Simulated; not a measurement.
According to the unnamed program at the LDA level (PAW), Mo in the bcc (W type) structure (Im-3m) relaxes to a = 3.112 Å.

Electronic character: metallic (no gap).

An equation-of-state fit gives a bulk modulus of 294 GPa. The relaxed-ion elastic constants in GPa are C11 = 511, C12 = 183, C44 = 106. The elastic constants imply a Debye temperature near 466 K.

Measured, for comparison: a (Å) 3.141 [static lattice; 0 K; as given in Daniel Mejia-Rodriguez, S. B. Trickey, Physical review. B. (2018), arXiv:1807.09216] against 3.112; B₀ (GPa) 265 [static lattice; 0 K; as given in Vázquez-Parga, Fernández-Martínez, Viñes, J. Chem. Theory Comput. (2023), doi:10.1021/acs.jctc.3c00612] against 294; C11 (GPa) 478 [0 K or low temperature; 0 K; as given in X. Gong, A. Dal Corso, The Journal of Chemical Physics (2024), arXiv:2406.16634] against 511. The calculation is for a static lattice.

Symmetry was held in the LDA relaxation. No spin polarisation was allowed. As this level gives no gap, shear constants depend on the k-mesh and smearing (Fermi–Dirac, 0.1 eV here). Scalar-relativistic: spin–orbit coupling is off unless named, which matters more the heavier the elements.

Potentials: the earlier of the program's two PAW sets. The files were generated under PBE; for other functionals the program regenerates the frozen cores, and for LDA and PBEsol the local potential too.
